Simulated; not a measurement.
## Cr: computed property card

Cr:
```cif
data_Cr2
_chemical_formula_sum 'Cr2'
_space_group_name_H-M_alt 'P 1'
_space_group_IT_number 1
_cell_length_a 2.94549
_cell_length_b 2.94549
_cell_length_c 2.94549
_cell_angle_alpha 90.000
_cell_angle_beta 90.000
_cell_angle_gamma 90.000
loop_
_space_group_symop_operation_xyz
  'x, y, z'
loop_
_atom_site_label
_atom_site_type_symbol
_atom_site_fract_x
_atom_site_fract_y
_atom_site_fract_z
_atom_site_occupancy
Cr1 Cr 0.00000 0.00000 0.00000 1
Cr2 Cr 0.50000 0.50000 0.50000 1
```
The run is spin-polarised; directions of the spins, atom by atom: ↑ ↓.

Space group Im-3m (No. 229), bcc (W type); conventional cell a = b = c = 2.945 Å, α = β = γ = 90.00°.

Method: r²SCAN+D4 (plane waves, PAW). The cell and atoms are relaxed at this level. Other levels are named where they apply.

Cell and energy:

```json
{
  "volume_per_atom": "12.78 Å³",
  "density": "6.76 g/cm³"
}
```

Electronic structure:

```json
{
  "electronic_character": "metallic (no gap)",
  "Density of states at the Fermi level": "0.11 states/eV per atom (mean over ±0.08 eV)"
}
```

Magnetism:

```json
{
  "magnetic_order": "antiferromagnetic",
  "net_moment": "0.00 μB per atom"
}
```

Mechanics:

```json
{
  "Bulk modulus (Birch–Murnaghan fit)": "113 GPa",
  "Pressure derivative B′": "5.0",
  "mechanical_stability": "stable (all eigenvalues of C positive)",
  "hill_bulk_and_shear_moduli": "110 and 125 GPa",
  "Young's modulus": "271 GPa",
  "Poisson's ratio": "0.09",
  "debye_temperature_from_the_elastic_constants": "597 K"
}
```

Measured values beside these (the calculation is for a static lattice, so differences also hold thermal and zero-point effects unless the basis says static lattice):

| quantity | measured | r²SCAN+D4 | basis and source |
|---|---|---|---|
| a (Å) | 2.877 | 2.945 | static lattice; 0 K; corrected for temperature and zero-point phonon effects; as given in H. Levämäki, M. P. J. Punkkinen, K. Kokko et al., Physical Review B (2014), arXiv:1402.3671 |
| B₀ (GPa) | 194 | 113 | static lattice; 0 K; corrected for temperature and zero-point phonon effects; sources disagree; as given in H. Levämäki, M. P. J. Punkkinen, K. Kokko et al., Physical Review B (2014), arXiv:1402.3671 |

Symmetry was held in the r²SCAN+D4 relaxation, as lowered by the spin order. Magnetic state: antiferromagnetic, chosen from 3 collinear starts compared on coarse meshes (ties went to the first, and starts can fall back to one state), not a proven ground state. Textbook magnetic order: a spin-density-wave antiferromagnet. Other orbital occupations within this spin state were not tried. For itinerant 3d metals, meta-GGAs of the SCAN family and hybrids are commonly reported to give too large moments. The pairwise dispersion correction was not fitted to metals. As this level gives no gap, shear constants depend on the k-mesh and smearing (Fermi–Dirac, 0.1 eV here). Point labels and valley counts follow the cell and symmetry of the run, lower than the named group.

Potentials: the later of the program's two PAW sets.
